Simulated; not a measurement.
For rock-salt BaO, rVV10 (plane waves, PAW) gives:

- equilibrium lattice constant a: 5.574 Å
- bulk modulus B0: 74.0 GPa
- cohesive energy: 5.30 eV/atom

Q: What does Hartree–Fock (PAW) give for the same quantities?

A: 
- lattice constant a: 5.636 Å (grows by 1.1 %)
- bulk modulus: 72.6 GPa (falls by 1.9 %)
- cohesive energy: 3.12 eV/atom (decreases by 2.18 eV/atom)

For comparison: lattice constant a 5.54 Å (measured, 300 K, not corrected to a static lattice; as tabulated in Santana et al. (2016), arXiv:1608.06321); bulk modulus 74.1 GPa (measured, 300 K, not corrected to a static lattice; as tabulated in Santana et al. (2016), arXiv:1608.06321); cohesive energy 5.08 ± 0.03 eV/atom (worked out here from tabulated enthalpies at 298 K, copied from a table, unchecked, brought to a static lattice with a Debye model, atoms in their spin–orbit ground levels; inputs from the CRC Handbook).

Changes are worked out from the printed values.

Unless a cell is named, each level is at its own relaxed cell (rVV10 21.65, Hartree–Fock 22.38 Å³/atom).

The program's density-functional and Hartree–Fock values are scalar-relativistic unless marked +SOC, with PAW data made under PBE.
